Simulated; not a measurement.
# BH₂+ (triplet): inputs that go wrong at distance B1–H2 = 1.291 Å

2 inputs are run for BH₂+ (triplet) as typed; the log has to tell whether the result can be used and what must change.

Method: the settings change from run to run; program: unnamed code, Gaussian basis.

12 further runs of the same task are left out: 9 that didn't finish, 3 set aside as unsound or not needed.

## (1) The geometry

The geometry derives from a PBE0/def2-TZVP stationary point (not a proven minimum). One bond is set to the value named and the two fragments are kept rigid.

3 atoms, charge 1, spin multiplicity 3.

Atoms are counted from 1 here; the program's logs count them from 0.

Bond lengths: B1–H2 1.291 Å, B1–H3 1.291 Å. Angles: H2–B1–H3 66.8°.

Coordinates:

```
B     0.0000    0.0000   -0.1694
H     0.0000    0.7106    0.9083
H     0.0000   -0.7106    0.9083
```

## (2) Attempt 1

The input, in.yaml:

```yaml
crystal:
  periodic: [false, false, false]
  atoms:
    - {symbol: B, position_ang: [0.000000, 0.000000, -0.169375]}
    - {symbol: H, position_ang: [0.000000, 0.710556, 0.908347]}
    - {symbol: H, position_ang: [0.000000, -0.710556, 0.908347]}
basis:
  gaussian: {orbitals: STO-3G}
total_charge: 1
magnetization: {spin_polarized: false, initial_magnetization: 2}
hamiltonian: {xc: pbe}
correlation: {method: sc_nevpt2, electrons: outside_noble_gas, active_space: {window: {electrons: 4, orbitals: 4}}}
```

Started as:

```bash
> dft run in.yaml --threads 1 --pin off --events-out ev --progress --plain --max-ram 2393MiB
```

Output:

```text
Error: invalid value for `correlation.active_space`: it starts from restricted Hartree–Fock orbitals; set hamiltonian.xc: hf without magnetization.spin_polarized
```

Wall time 0.03 s (1 thread of Intel Xeon Platinum 8259CL at 2.50GHz, shared host).

Diagnosis: The run was refused. An active space is asked on a functional's orbitals. Cure: start from Hartree-Fock.

## (3) Attempt 2

The input, in.yaml:

```yaml
crystal:
  periodic: [false, false, false]
  atoms:
    - {symbol: B, position_ang: [0.000000, 0.000000, -0.169375]}
    - {symbol: H, position_ang: [0.000000, 0.710556, 0.908347]}
    - {symbol: H, position_ang: [0.000000, -0.710556, 0.908347]}
basis:
  gaussian: {orbitals: aug-cc-pVTZ}
total_charge: 1
magnetization: {spin_polarized: false, initial_magnetization: 2}
correlation: {method: ccsdtq, electrons: all}
```

The command is unchanged.

Output:

```text
Functional definition: HF
  name "HF"
  cite "Fock, Z. Phys. 61, 126 (1930) doi:10.1007/BF01340294"
  parent pbe
  exchange = exact_x
  correlation = 0
1068 factors; integrals over basis functions are off by at most 2.0e-7 eV
mean field evaluation 1: about -688.7452 eV, gradient 7.1e0 eV
mean field evaluation 2: about -688.7455 eV, gradient 7.1e0 eV
mean field evaluation 4: about -689.4656 eV, gradient 7.2e-1 eV
mean field evaluation 8: about -689.4743 eV, gradient 9.7e-4 eV
mean field evaluation 16: about -689.4743 eV, gradient 1.8e-6 eV
mean field evaluation 32: about -685.9699 eV, gradient 1.1e-2 eV
mean field -689.47426762 eV, -25.3377119925 hartree, gradient 1.8e-6 eV, S^2 2.000000; 0 other end points of the search recorded, 0 dependent functions left out
reference -689.47426762 eV, -25.3377119925 hartree; 4, 2 occupied and 88, 90 virtual orbitals, 1068 factors
Error: with its amplitudes the run needs 3.99 GiB of memory by its plan, which may be too low or too high, and 2.33 GiB are given
refused for memory
```

It took 3.4 s on 1 thread of Intel Xeon Platinum 8259CL at 2.50GHz, shared host.

**Diagnosis.** The run was refused for memory. The method is too large for the memory allowed. To mend it, freeze cores, shrink the basis or take a lower level.

## (4) How the runs ended

| attempt | level | ended | cause | time |
| --- | --- | --- | --- | --- |
| 1 | NEVPT2(4,4)/STO-3G | refused | an active space is asked on a functional's orbitals | 0.03 s |
| 2 | CCSDTQ on ROHF/aug-cc-pVTZ | out of memory | the method is too large for the memory allowed | 3.4 s |

1 refused, 1 out of memory.
